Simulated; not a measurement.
# NS+ (singlet): CAM-B3LYP, wB97M-V over a scan of the distance N1–S2, 6-31G

Aim: run NS+ (singlet) with these functionals over a scan of the distance N1–S2, and hold them against the top wave-function level at the same points.

Computed with an electronic-structure code, Gaussian basis. Level: 6-31G, all electrons in the functionals.

The runs, in order: CAM-B3LYP, wB97M-V, at 1.158 Å; 1.306 Å; 1.423 Å; 1.531 Å; 1.734 Å; 1.978 Å; 2.323 Å; 2.656 Å; 3.144 Å; 3.918 Å; 4.908 Å.

37 further runs of the same task are left out: 8 for a known fault of the program, 28 that didn't finish, 1 set aside as unsound or not needed. Runs told in other sessions of the task aren't counted.

**1. The geometry**

The geometry derives from a PBE0/def2-TZVP stationary point (not a proven minimum). One bond is set to the value named and the two fragments are kept rigid.

2 atoms, charge 1, spin multiplicity 1.

Atoms are counted from 1 here; the program's logs count them from 0.

Bond lengths: N1–S2 1.423 Å.

No dispersion term is added; wB97M-V holds VV10 nonlocal correlation.

The geometry shown and the zero of energy belong to the point 1.423 Å. The yardstick, FCI, and other wave-function levels (R restricted, U unrestricted, valence and pair active spaces) come from earlier runs.

**2. CAM-B3LYP, 1.158 Å**

Input file in.yaml:

```yaml
crystal:
  periodic: [false, false, false]
  atoms:
    - {symbol: N, position_ang: [0.000000, 0.000000, 0.000000]}
    - {symbol: S, position_ang: [0.000000, 0.000000, 1.158000]}
basis:
  gaussian: {orbitals: 6-31G}
total_charge: 1
hamiltonian: {xc: {name: CAM-B3LYP}}
```

Launch:

```
> dft run in.yaml --threads 1 --pin off --events-out ev --progress --plain --max-ram 2393MiB
```

The program printed, cut to the lines that bear on the results:

```text
Functional definition: CAM-B3LYP
  name "CAM-B3LYP"
  cite "Yanai, Tew & Handy, Chem. Phys. Lett. 393, 51 (2004) doi:10.1016/j.cplett.2004.06.011"
  cite "Iikura, Tsuneda, Yanai & Hirao, J. Chem. Phys. 115, 3540 (2001) doi:10.1063/1.1383587"
  cite "Becke, Phys. Rev. A 38, 3098 (1988) doi:10.1103/PhysRevA.38.3098"
  cite "Lee, Yang & Parr, Phys. Rev. B 37, 785 (1988) doi:10.1103/PhysRevB.37.785"
  cite "Vosko, Wilk & Nusair, Can. J. Phys. 58, 1200 (1980) doi:10.1139/p80-159"
[...]
  # Exact exchange under (alpha + beta erf(omega r))/r, Becke's under what is left of 1/r.
[...]
272 factors; integrals over basis functions are off by at most 1.1e-4 eV
93 factors; integrals over basis functions are off by at most 4.1e-6 eV
[...]
a density is far from that of the atoms, so the factors are made again for it
303 factors; integrals over basis functions are off by at most 3.5e-5 eV
93 factors; integrals over basis functions are off by at most 4.1e-6 eV
[...]
mean field -12303.25477984 eV, -452.1362737135 hartree, gradient 2.2e-5 eV, S^2 0.000000; 0 other end points of the search recorded, 0 dependent functions left out
reference -12303.25483851 eV, -452.1362758696 hartree; 11, 11 occupied and 11, 11 virtual orbitals, 303 factors
Total energy: -12303.25483851 eV, -452.1362758696 hartree
```

Run time: 0.6 s. Hardware: 1 thread of Arm Neoverse V1, shared host.

**3. CAM-B3LYP, 1.306 Å**

Input file in.yaml:

```yaml
crystal:
  periodic: [false, false, false]
  atoms:
    - {symbol: N, position_ang: [0.000000, 0.000000, 0.000000]}
    - {symbol: S, position_ang: [0.000000, 0.000000, 1.306000]}
basis:
  gaussian: {orbitals: 6-31G}
total_charge: 1
magnetization: {spin_polarized: true, initial_magnetization: 0}
hamiltonian: {xc: {name: CAM-B3LYP}}
```

The command is unchanged.

The program printed, cut to the lines that bear on the results:

```text
Functional definition: CAM-B3LYP
  name "CAM-B3LYP"
  cite "Yanai, Tew & Handy, Chem. Phys. Lett. 393, 51 (2004) doi:10.1016/j.cplett.2004.06.011"
  cite "Iikura, Tsuneda, Yanai & Hirao, J. Chem. Phys. 115, 3540 (2001) doi:10.1063/1.1383587"
  cite "Becke, Phys. Rev. A 38, 3098 (1988) doi:10.1103/PhysRevA.38.3098"
  cite "Lee, Yang & Parr, Phys. Rev. B 37, 785 (1988) doi:10.1103/PhysRevB.37.785"
[...]
303 factors; integrals over basis functions are off by at most 3.9e-5 eV
93 factors; integrals over basis functions are off by at most 4.1e-6 eV
[...]
mean field -12308.91710348 eV, -452.3443602693 hartree, gradient 1.6e-5 eV, S^2 0.000000; 0 other end points of the search recorded, 0 dependent functions left out
reference -12308.91717016 eV, -452.3443627196 hartree; 11, 11 occupied and 11, 11 virtual orbitals, 303 factors
Total energy: -12308.91717016 eV, -452.3443627196 hartree
```

It took 1 s on 1 thread of Arm Neoverse V1, shared host.

From the report: ⟨S²⟩ of the determinant 0.000 (pure singlet: 0.00).

**4. CAM-B3LYP, 1.423 Å**

Changes to in.yaml since step 3:

```diff
@@ -4,3 +4,3 @@
     - {symbol: N, position_ang: [0.000000, 0.000000, 0.000000]}
-    - {symbol: S, position_ang: [0.000000, 0.000000, 1.306000]}
+    - {symbol: S, position_ang: [0.000000, 0.000000, 1.422600]}
 basis:
```

The command is unchanged.

The program printed, cut to the lines that bear on the results:

```text
Functional definition: CAM-B3LYP
  name "CAM-B3LYP"
  cite "Yanai, Tew & Handy, Chem. Phys. Lett. 393, 51 (2004) doi:10.1016/j.cplett.2004.06.011"
  cite "Iikura, Tsuneda, Yanai & Hirao, J. Chem. Phys. 115, 3540 (2001) doi:10.1063/1.1383587"
  cite "Becke, Phys. Rev. A 38, 3098 (1988) doi:10.1103/PhysRevA.38.3098"
  cite "Lee, Yang & Parr, Phys. Rev. B 37, 785 (1988) doi:10.1103/PhysRevB.37.785"
[...]
298 factors; integrals over basis functions are off by at most 4.2e-5 eV
93 factors; integrals over basis functions are off by at most 4.1e-6 eV
mean field -12310.36810965 eV, -452.3976837626 hartree, gradient 1.8e-5 eV, S^2 0.000000; 0 other end points of the search recorded, 0 dependent functions left out
reference -12310.36818002 eV, -452.3976863485 hartree; 11, 11 occupied and 11, 11 virtual orbitals, 298 factors
Total energy: -12310.36818002 eV, -452.3976863485 hartree
```

Run time: 1 s. Hardware: 1 thread of Arm Neoverse V1, shared host.

From the report: ⟨S²⟩ of the determinant 0.000 (pure singlet: 0.00).

**5. CAM-B3LYP, 1.531 Å**

Changes to in.yaml since step 4:

```diff
@@ -4,3 +4,3 @@
     - {symbol: N, position_ang: [0.000000, 0.000000, 0.000000]}
-    - {symbol: S, position_ang: [0.000000, 0.000000, 1.422600]}
+    - {symbol: S, position_ang: [0.000000, 0.000000, 1.531000]}
 basis:
```

Launched as before.

The program printed, cut to the lines that bear on the results:

```text
Functional definition: CAM-B3LYP
  name "CAM-B3LYP"
  cite "Yanai, Tew & Handy, Chem. Phys. Lett. 393, 51 (2004) doi:10.1016/j.cplett.2004.06.011"
  cite "Iikura, Tsuneda, Yanai & Hirao, J. Chem. Phys. 115, 3540 (2001) doi:10.1063/1.1383587"
  cite "Becke, Phys. Rev. A 38, 3098 (1988) doi:10.1103/PhysRevA.38.3098"
  cite "Lee, Yang & Parr, Phys. Rev. B 37, 785 (1988) doi:10.1103/PhysRevB.37.785"
[...]
299 factors; integrals over basis functions are off by at most 4.4e-5 eV
93 factors; integrals over basis functions are off by at most 4.1e-6 eV
mean field -12310.50575622 eV, -452.4027421806 hartree, gradient 1.9e-5 eV, S^2 0.000000; 0 other end points of the search recorded, 0 dependent functions left out
reference -12310.50582627 eV, -452.4027447549 hartree; 11, 11 occupied and 11, 11 virtual orbitals, 299 factors
Total energy: -12310.50582627 eV, -452.4027447549 hartree
```

Wall time 1.4 s (1 thread of Arm Neoverse V1, shared host).

From the report: ⟨S²⟩ of the determinant 0.000 (pure singlet: 0.00).

From 1.423 Å: -0.138 eV.

**6. CAM-B3LYP, 1.734 Å**

Changes to in.yaml since step 5:

```diff
@@ -4,3 +4,3 @@
     - {symbol: N, position_ang: [0.000000, 0.000000, 0.000000]}
-    - {symbol: S, position_ang: [0.000000, 0.000000, 1.531000]}
+    - {symbol: S, position_ang: [0.000000, 0.000000, 1.734000]}
 basis:
```

Same command.

The program printed, cut to the lines that bear on the results:

```text
Functional definition: CAM-B3LYP
  name "CAM-B3LYP"
  cite "Yanai, Tew & Handy, Chem. Phys. Lett. 393, 51 (2004) doi:10.1016/j.cplett.2004.06.011"
  cite "Iikura, Tsuneda, Yanai & Hirao, J. Chem. Phys. 115, 3540 (2001) doi:10.1063/1.1383587"
  cite "Becke, Phys. Rev. A 38, 3098 (1988) doi:10.1103/PhysRevA.38.3098"
  cite "Lee, Yang & Parr, Phys. Rev. B 37, 785 (1988) doi:10.1103/PhysRevB.37.785"
[...]
272 factors; integrals over basis functions are off by at most 1.7e-4 eV
93 factors; integrals over basis functions are off by at most 4.4e-6 eV
[...]
mean field -12309.64123582 eV, -452.3709716417 hartree, gradient 4.4e-5 eV, S^2 0.853583; 4 other end points of the search recorded, 0 dependent functions left out
reference -12309.64130445 eV, -452.3709741641 hartree; 11, 11 occupied and 11, 11 virtual orbitals, 272 factors
Total energy: -12309.64130445 eV, -452.3709741641 hartree
```

Run time: 1.9 s. Hardware: 1 thread of Arm Neoverse V1, shared host.

From the report: ⟨S²⟩ of the determinant 0.854 (pure singlet: 0.00). The determinant of CAM-B3LYP (⟨S²⟩ 0.85) is far from a pure spin state, so its energy mixes those of several spin states; that is harmless only where they are near-degenerate.

From 1.423 Å: +0.727 eV.

**7. CAM-B3LYP, 1.978 Å**

Changes to in.yaml since step 6:

```diff
@@ -4,3 +4,3 @@
     - {symbol: N, position_ang: [0.000000, 0.000000, 0.000000]}
-    - {symbol: S, position_ang: [0.000000, 0.000000, 1.734000]}
+    - {symbol: S, position_ang: [0.000000, 0.000000, 1.978000]}
 basis:
```

Launched as before.

The program printed, cut to the lines that bear on the results:

```text
Functional definition: CAM-B3LYP
  name "CAM-B3LYP"
  cite "Yanai, Tew & Handy, Chem. Phys. Lett. 393, 51 (2004) doi:10.1016/j.cplett.2004.06.011"
  cite "Iikura, Tsuneda, Yanai & Hirao, J. Chem. Phys. 115, 3540 (2001) doi:10.1063/1.1383587"
  cite "Becke, Phys. Rev. A 38, 3098 (1988) doi:10.1103/PhysRevA.38.3098"
  cite "Lee, Yang & Parr, Phys. Rev. B 37, 785 (1988) doi:10.1103/PhysRevB.37.785"
[...]
272 factors; integrals over basis functions are off by at most 1.8e-4 eV
93 factors; integrals over basis functions are off by at most 4.7e-6 eV
[...]
mean field -12308.72962845 eV, -452.3374706890 hartree, gradient 2.6e-5 eV, S^2 1.664876; 4 other end points of the search recorded, 0 dependent functions left out
reference -12308.72969538 eV, -452.3374731484 hartree; 11, 11 occupied and 11, 11 virtual orbitals, 272 factors
Total energy: -12308.72969538 eV, -452.3374731484 hartree
```

Run time: 2.3 s. Hardware: 1 thread of Arm Neoverse V1, shared host.

From the report: ⟨S²⟩ of the determinant 1.665 (pure singlet: 0.00). The determinant of CAM-B3LYP (⟨S²⟩ 1.66) is far from a pure spin state, so its energy mixes those of several spin states; that is harmless only where they are near-degenerate.

From 1.423 Å: +1.638 eV.

**8. CAM-B3LYP, 2.323 Å**

Changes to in.yaml since step 7:

```diff
@@ -4,3 +4,3 @@
     - {symbol: N, position_ang: [0.000000, 0.000000, 0.000000]}
-    - {symbol: S, position_ang: [0.000000, 0.000000, 1.978000]}
+    - {symbol: S, position_ang: [0.000000, 0.000000, 2.323000]}
 basis:
```

The command is unchanged.

The program printed, cut to the lines that bear on the results:

```text
Functional definition: CAM-B3LYP
  name "CAM-B3LYP"
  cite "Yanai, Tew & Handy, Chem. Phys. Lett. 393, 51 (2004) doi:10.1016/j.cplett.2004.06.011"
  cite "Iikura, Tsuneda, Yanai & Hirao, J. Chem. Phys. 115, 3540 (2001) doi:10.1063/1.1383587"
  cite "Becke, Phys. Rev. A 38, 3098 (1988) doi:10.1103/PhysRevA.38.3098"
  cite "Lee, Yang & Parr, Phys. Rev. B 37, 785 (1988) doi:10.1103/PhysRevB.37.785"
[...]
272 factors; integrals over basis functions are off by at most 1.9e-4 eV
93 factors; integrals over basis functions are off by at most 5.3e-6 eV
[...]
mean field -12308.00805349 eV, -452.3109532984 hartree, gradient 1.4e-5 eV, S^2 2.345966; 5 other end points of the search recorded, 0 dependent functions left out
reference -12308.00812144 eV, -452.3109557956 hartree; 11, 11 occupied and 11, 11 virtual orbitals, 272 factors
Total energy: -12308.00812144 eV, -452.3109557956 hartree
```

It took 2.6 s on 1 thread of Arm Neoverse V1, shared host.

From the report: ⟨S²⟩ of the determinant 2.346 (pure singlet: 0.00). The determinant of CAM-B3LYP (⟨S²⟩ 2.35) is far from a pure spin state, so its energy mixes those of several spin states; that is harmless only where they are near-degenerate.

From 1.423 Å: +2.360 eV.

**9. CAM-B3LYP, 2.656 Å**

Changes to in.yaml since step 8:

```diff
@@ -4,3 +4,3 @@
     - {symbol: N, position_ang: [0.000000, 0.000000, 0.000000]}
-    - {symbol: S, position_ang: [0.000000, 0.000000, 2.323000]}
+    - {symbol: S, position_ang: [0.000000, 0.000000, 2.656000]}
 basis:
```

The command is unchanged.

The program printed, cut to the lines that bear on the results:

```text
Functional definition: CAM-B3LYP
  name "CAM-B3LYP"
  cite "Yanai, Tew & Handy, Chem. Phys. Lett. 393, 51 (2004) doi:10.1016/j.cplett.2004.06.011"
  cite "Iikura, Tsuneda, Yanai & Hirao, J. Chem. Phys. 115, 3540 (2001) doi:10.1063/1.1383587"
  cite "Becke, Phys. Rev. A 38, 3098 (1988) doi:10.1103/PhysRevA.38.3098"
  cite "Lee, Yang & Parr, Phys. Rev. B 37, 785 (1988) doi:10.1103/PhysRevB.37.785"
[...]
272 factors; integrals over basis functions are off by at most 1.9e-4 eV
93 factors; integrals over basis functions are off by at most 6.3e-6 eV
[...]
mean field -12307.64505464 eV, -452.2976133365 hartree, gradient 5.3e-6 eV, S^2 2.655730; 2 other end points of the search recorded, 0 dependent functions left out
reference -12307.64512664 eV, -452.2976159826 hartree; 11, 11 occupied and 11, 11 virtual orbitals, 272 factors
Total energy: -12307.64512664 eV, -452.2976159826 hartree
```

Run time: 2 s. Hardware: 1 thread of Arm Neoverse V1, shared host.

From the report: ⟨S²⟩ of the determinant 2.656 (pure singlet: 0.00). The determinant of CAM-B3LYP (⟨S²⟩ 2.66) is far from a pure spin state, so its energy mixes those of several spin states; that is harmless only where they are near-degenerate.

From 1.423 Å: +2.723 eV.

**10. CAM-B3LYP, 3.144 Å**

Changes to in.yaml since step 9:

```diff
@@ -4,3 +4,3 @@
     - {symbol: N, position_ang: [0.000000, 0.000000, 0.000000]}
-    - {symbol: S, position_ang: [0.000000, 0.000000, 2.656000]}
+    - {symbol: S, position_ang: [0.000000, 0.000000, 3.144000]}
 basis:
```

The command is unchanged.

The program printed, cut to the lines that bear on the results:

```text
Functional definition: CAM-B3LYP
  name "CAM-B3LYP"
  cite "Yanai, Tew & Handy, Chem. Phys. Lett. 393, 51 (2004) doi:10.1016/j.cplett.2004.06.011"
  cite "Iikura, Tsuneda, Yanai & Hirao, J. Chem. Phys. 115, 3540 (2001) doi:10.1063/1.1383587"
  cite "Becke, Phys. Rev. A 38, 3098 (1988) doi:10.1103/PhysRevA.38.3098"
  cite "Lee, Yang & Parr, Phys. Rev. B 37, 785 (1988) doi:10.1103/PhysRevB.37.785"
[...]
272 factors; integrals over basis functions are off by at most 2.0e-4 eV
93 factors; integrals over basis functions are off by at most 8.5e-6 eV
[...]
mean field -12307.31375051 eV, -452.2854381344 hartree, gradient 5.3e-7 eV, S^2 2.838558; 2 other end points of the search recorded, 0 dependent functions left out
reference -12307.31382515 eV, -452.2854408773 hartree; 11, 11 occupied and 11, 11 virtual orbitals, 272 factors
Total energy: -12307.31382515 eV, -452.2854408773 hartree
```

Wall time 2.3 s (1 thread of Arm Neoverse V1, shared host).

From the report: ⟨S²⟩ of the determinant 2.839 (pure singlet: 0.00). The determinant of CAM-B3LYP (⟨S²⟩ 2.84) is far from a pure spin state, so its energy mixes those of several spin states; that is harmless only where they are near-degenerate.

From 1.423 Å: +3.054 eV.

**11. CAM-B3LYP, 3.918 Å**

Changes to in.yaml since step 10:

```diff
@@ -4,3 +4,3 @@
     - {symbol: N, position_ang: [0.000000, 0.000000, 0.000000]}
-    - {symbol: S, position_ang: [0.000000, 0.000000, 3.144000]}
+    - {symbol: S, position_ang: [0.000000, 0.000000, 3.918000]}
 basis:
```

Same command.

The program printed, cut to the lines that bear on the results:

```text
Functional definition: CAM-B3LYP
  name "CAM-B3LYP"
  cite "Yanai, Tew & Handy, Chem. Phys. Lett. 393, 51 (2004) doi:10.1016/j.cplett.2004.06.011"
  cite "Iikura, Tsuneda, Yanai & Hirao, J. Chem. Phys. 115, 3540 (2001) doi:10.1063/1.1383587"
  cite "Becke, Phys. Rev. A 38, 3098 (1988) doi:10.1103/PhysRevA.38.3098"
  cite "Lee, Yang & Parr, Phys. Rev. B 37, 785 (1988) doi:10.1103/PhysRevB.37.785"
[...]
272 factors; integrals over basis functions are off by at most 3.4e-4 eV
93 factors; integrals over basis functions are off by at most 1.1e-5 eV
[...]
mean field -12307.06605038 eV, -452.2763353223 hartree, gradient 2.2e-5 eV, S^2 2.938270; 6 other end points of the search recorded, 0 dependent functions left out
reference -12307.06613199 eV, -452.2763383216 hartree; 11, 11 occupied and 11, 11 virtual orbitals, 272 factors
Total energy: -12307.06613199 eV, -452.2763383216 hartree
```

It took 1.6 s on 1 thread of Arm Neoverse V1, shared host.

From the report: ⟨S²⟩ of the determinant 2.938 (pure singlet: 0.00). The determinant of CAM-B3LYP (⟨S²⟩ 2.94) is far from a pure spin state, so its energy mixes those of several spin states; that is harmless only where they are near-degenerate.

From 1.423 Å: +3.302 eV.

**12. CAM-B3LYP, 4.908 Å**

Changes to in.yaml since step 11:

```diff
@@ -4,3 +4,3 @@
     - {symbol: N, position_ang: [0.000000, 0.000000, 0.000000]}
-    - {symbol: S, position_ang: [0.000000, 0.000000, 3.918000]}
+    - {symbol: S, position_ang: [0.000000, 0.000000, 4.908000]}
 basis:
```

The command is unchanged.

The program printed, cut to the lines that bear on the results:

```text
Functional definition: CAM-B3LYP
  name "CAM-B3LYP"
  cite "Yanai, Tew & Handy, Chem. Phys. Lett. 393, 51 (2004) doi:10.1016/j.cplett.2004.06.011"
  cite "Iikura, Tsuneda, Yanai & Hirao, J. Chem. Phys. 115, 3540 (2001) doi:10.1063/1.1383587"
  cite "Becke, Phys. Rev. A 38, 3098 (1988) doi:10.1103/PhysRevA.38.3098"
  cite "Lee, Yang & Parr, Phys. Rev. B 37, 785 (1988) doi:10.1103/PhysRevB.37.785"
[...]
272 factors; integrals over basis functions are off by at most 2.1e-4 eV
93 factors; integrals over basis functions are off by at most 1.2e-5 eV
[...]
mean field -12306.98466110 eV, -452.2733443217 hartree, gradient 1.4e-5 eV, S^2 2.976967; 6 other end points of the search recorded, 0 dependent functions left out
reference -12306.98474841 eV, -452.2733475303 hartree; 11, 11 occupied and 11, 11 virtual orbitals, 272 factors
Total energy: -12306.98474841 eV, -452.2733475303 hartree
```

Run time: 1.8 s. Hardware: 1 thread of Arm Neoverse V1, shared host.

From the report: ⟨S²⟩ of the determinant 2.977 (pure singlet: 0.00). The determinant of CAM-B3LYP (⟨S²⟩ 2.98) is far from a pure spin state, so its energy mixes those of several spin states; that is harmless only where they are near-degenerate.

From 1.423 Å: +3.383 eV.

**13. wB97M-V, 1.158 Å**

Input file in.yaml:

```yaml
crystal:
  periodic: [false, false, false]
  atoms:
    - {symbol: N, position_ang: [0.000000, 0.000000, 0.000000]}
    - {symbol: S, position_ang: [0.000000, 0.000000, 1.158000]}
basis:
  gaussian: {orbitals: 6-31G}
total_charge: 1
hamiltonian: {xc: {name: wB97M-V}}
output: {orbitals: {seedname: orbitals}}
```

Same command.

The program printed, cut to the lines that bear on the results:

```text
Functional definition: wB97M-V
  name "wB97M-V"
  cite "Mardirossian & Head-Gordon, J. Chem. Phys. 144, 214110 (2016) doi:10.1063/1.4952647"
  cite "Becke, J. Chem. Phys. 107, 8554 (1997) doi:10.1063/1.475007"
  cite "Vydrov & Van Voorhis, J. Chem. Phys. 133, 244103 (2010) doi:10.1063/1.3521275"
  # Of w^i u^j: cxij and so on, Table III.
[...]
  gx(w, u) = 1 - cx + cx01*u + cx10*w
[...]
303 factors; integrals over basis functions are off by at most 3.5e-5 eV
86 factors; integrals over basis functions are off by at most 1.4e-6 eV
[...]
mean field -12302.96603291 eV, -452.1256624595 hartree, gradient 2.7e-5 eV, S^2 0.000000; 0 other end points of the search recorded, 0 dependent functions left out
reference -12302.96605319 eV, -452.1256632049 hartree; 11, 11 occupied and 11, 11 virtual orbitals, 303 factors
Total energy: -12302.96605319 eV, -452.1256632049 hartree
```

Wall time 1.9 s (1 thread of Arm Neoverse V1, shared host).

**14. wB97M-V, 1.306 Å**

Input file in.yaml:

```yaml
crystal:
  periodic: [false, false, false]
  atoms:
    - {symbol: N, position_ang: [0.000000, 0.000000, 0.000000]}
    - {symbol: S, position_ang: [0.000000, 0.000000, 1.306000]}
basis:
  gaussian: {orbitals: 6-31G}
total_charge: 1
magnetization: {spin_polarized: true, initial_magnetization: 0}
hamiltonian: {xc: {name: wB97M-V}}
output: {orbitals: {seedname: orbitals}}
```

Same command.

The program printed, cut to the lines that bear on the results:

```text
Functional definition: wB97M-V
  name "wB97M-V"
  cite "Mardirossian & Head-Gordon, J. Chem. Phys. 144, 214110 (2016) doi:10.1063/1.4952647"
  cite "Becke, J. Chem. Phys. 107, 8554 (1997) doi:10.1063/1.475007"
  cite "Vydrov & Van Voorhis, J. Chem. Phys. 133, 244103 (2010) doi:10.1063/1.3521275"
  # Of w^i u^j: cxij and so on, Table III.
[...]
  gx(w, u) = 1 - cx + cx01*u + cx10*w
[...]
303 factors; integrals over basis functions are off by at most 3.9e-5 eV
86 factors; integrals over basis functions are off by at most 1.4e-6 eV
[...]
mean field -12308.68590034 eV, -452.3358637104 hartree, gradient 2.6e-5 eV, S^2 0.000000; 0 other end points of the search recorded, 0 dependent functions left out
reference -12308.68592154 eV, -452.3358644896 hartree; 11, 11 occupied and 11, 11 virtual orbitals, 303 factors
Total energy: -12308.68592154 eV, -452.3358644896 hartree
```

Wall time 3.4 s (1 thread of Arm Neoverse V1, shared host).

From the report: ⟨S²⟩ of the determinant 0.000 (pure singlet: 0.00).

**15. wB97M-V, 1.423 Å**

Input file in.yaml:

```yaml
crystal:
  periodic: [false, false, false]
  atoms:
    - {symbol: N, position_ang: [0.000000, 0.000000, 0.000000]}
    - {symbol: S, position_ang: [0.000000, 0.000000, 1.422600]}
basis:
  gaussian: {orbitals: 6-31G}
total_charge: 1
magnetization: {spin_polarized: true, initial_magnetization: 0}
hamiltonian: {xc: {name: wB97M-V}}
output: {forces: true, orbitals: {seedname: orbitals}}
```

Same command.

The program printed, cut to the lines that bear on the results:

```text
Functional definition: wB97M-V
  name "wB97M-V"
  cite "Mardirossian & Head-Gordon, J. Chem. Phys. 144, 214110 (2016) doi:10.1063/1.4952647"
  cite "Becke, J. Chem. Phys. 107, 8554 (1997) doi:10.1063/1.475007"
  cite "Vydrov & Van Voorhis, J. Chem. Phys. 133, 244103 (2010) doi:10.1063/1.3521275"
  # Of w^i u^j: cxij and so on, Table III.
[...]
  gx(w, u) = 1 - cx + cx01*u + cx10*w
[...]
reference -12310.15589509 eV, -452.3898850210 hartree; 11, 11 occupied and 11, 11 virtual orbitals, 298 factors
Total energy: -12310.15589509 eV, -452.3898850210 hartree
Atom 0 at     0.000000     0.000000     0.000000 Å, force    -0.000000    -0.000000    -5.618156 eV/Å
Atom 1 at     0.000000     0.000000     1.422600 Å, force     0.000000    -0.000000     5.618156 eV/Å
Dipole moment:    -0.000000    -0.000000     0.357191 e Å
```

Wall time 3.6 s (1 thread of Arm Neoverse V1, shared host).

From the report: ⟨S²⟩ of the determinant 0.000 (pure singlet: 0.00).

(Continued in part 2 of 2.)
